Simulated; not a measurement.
Results of PBE0 (PAW) for CaCl2 (Pnnm, No. 58).

Settings: plane-wave cutoff 460 eV, 6×4×4 k mesh (along the axes of the cell as run), Fermi–Dirac smearing 0.01 eV, scalar-relativistic PAW data made under PBE.

Cell (measured lattice):

```yaml
crystal:
  lattice:
    - [4.20000, 0.00000, 0.00000]
    - [0.00000, 6.24000, 0.00000]
    - [0.00000, 0.00000, 6.43000]
  atoms:
    - { symbol: Ca, position: [0.00000, 0.00000, 0.00000] }
    - { symbol: Ca, position: [0.50000, 0.50000, 0.50000] }
    - { symbol: Cl, position: [0.00000, 0.27500, 0.32500] }
    - { symbol: Cl, position: [0.50000, 0.77500, 0.17500] }
    - { symbol: Cl, position: [0.50000, 0.22500, 0.82500] }
    - { symbol: Cl, position: [0.00000, 0.72500, 0.67500] }
```

**Question.** Estimate the band gap that the calculation returns.

**Answer.** 
band gap: 7.71 eV (on the SCF k mesh) (direct)

Measured, for comparison: band gap 6.9 eV (temperature not stated, no zero-point or thermal correction; as tabulated in Aguado et al. (1999), arXiv:cond-mat/9901145). Computed (rounded) less measured: band gap +0.81 eV.

Note: cell and atoms aren't relaxed at this level (largest force component 0.13 eV/Å, pressure 0.4 GPa).

The computed numbers hold no vibrational or temperature effects.
